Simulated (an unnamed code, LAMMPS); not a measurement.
Rutile SnO2: properties by level of theory

Reference values: lattice constant a 4.737 Å (measured, room temperature, not corrected to a static lattice; as tabulated in Hiroi (2015), arXiv:1503.02262); lattice parameter c 3.186 Å (measured, room temperature, no zero-point or thermal correction; as tabulated in Hiroi (2015), arXiv:1503.02262).

```
level (code)                                 lattice constant a (Å)  lattice parameter c (Å)
-------------------------------------------  ----------------------  -----------------------
ionic model pedone2006 (rigid ions, LAMMPS)                   4.760                    3.169
PBEsol+SOC (unnamed code)                                           4.769                    3.211
PBE-D3(BJ) (unnamed code)                                             [?]                    3.230
PBE-D4 (unnamed code)                                               4.789                    3.228
HSE06 (unnamed code)                                                4.755                    3.188
```

### Question
Some entries are withheld; supply them.

### Answer

- PBE-D3(BJ) (unnamed code), lattice constant a (Å): 4.794

Differences from the reference values (errors of the level alone only where the reference is corrected to a static lattice):

| level | lattice constant a (%) | lattice parameter c (%) |
|---|---|---|
| ionic model pedone2006 | +0.49 | -0.53 |
| PBEsol+SOC | +0.68 | +0.78 |
| PBE-D3(BJ) | +1.20 | +1.38 |
| PBE-D4 | +1.10 | +1.32 |
| HSE06 | +0.38 | +0.06 |

Nearest: lattice constant a, not ranked (reference at room or unstated temperature); lattice parameter c, not ranked (reference at room or unstated temperature). Empirical potentials aren't ranked on values they can be fitted to.

Empirical potentials (ionic model pedone2006) are fitted to chosen data, which need not cover the solid at hand: agreement can be built in, and what lay outside the fit can be far off.

The unnamed code's density-functional and Hartree–Fock values are scalar-relativistic unless marked +SOC, with PAW data made under PBE.

Differences are worked out from the printed values.

The computed numbers hold no vibrational or temperature effects.
